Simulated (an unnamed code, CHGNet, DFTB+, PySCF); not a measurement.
**How well does each level of theory give the lattice constant a of diamond-structure Si?**

Reference value: 5.421 Å (measured, static lattice: zero-point anharmonic expansion removed; as tabulated in Mejia-Rodriguez and Trickey (2018), arXiv:1807.09216).

| level (code) | value (Å) | error (%) |
|---|---|---|
| DFTB Si–O set cp2k-nonscc-sid (DFTB+) | 5.392 | -0.53 |
| CHGNet-r²SCAN | 5.441 | +0.37 |
| PBE (PySCF) | 5.481 ± 0.02 | +1.11 |
| PBE0 (PySCF) | 5.442 ± 0.02 | +0.39 |
| Hartree–Fock (unnamed code) | 5.496 ± 0.0006 | +1.38 |

Leaving aside DFTB Si–O set cp2k-nonscc-sid (files made for compounds): Once the reference is moved by up to 0.11 % (a margin picked here for doubts on the reference and the settings) and values within 0.10 % count as equal, the nearest can be CHGNet-r²SCAN (+0.37 %) or PBE0 (+0.39 %). Farthest off among them: Hartree–Fock (+1.38 %). Within 2 %: CHGNet-r²SCAN, PBE, PBE0, Hartree–Fock. All 4 levels lie above the reference.

A ± on a computed value is a rough bar: the spread of its extrapolation, a floor set from checks against published values, or a statistical error. DFTB Si–O set cp2k-nonscc-sid: this tight-binding set is not self-consistent in the charges.

Machine-learned potentials (CHGNet-r²SCAN) are trained on DFT data: a solid inside that data is no test of them.

Differences are worked out from the printed values.

The unnamed code is a quantum-chemistry and plane-wave program.
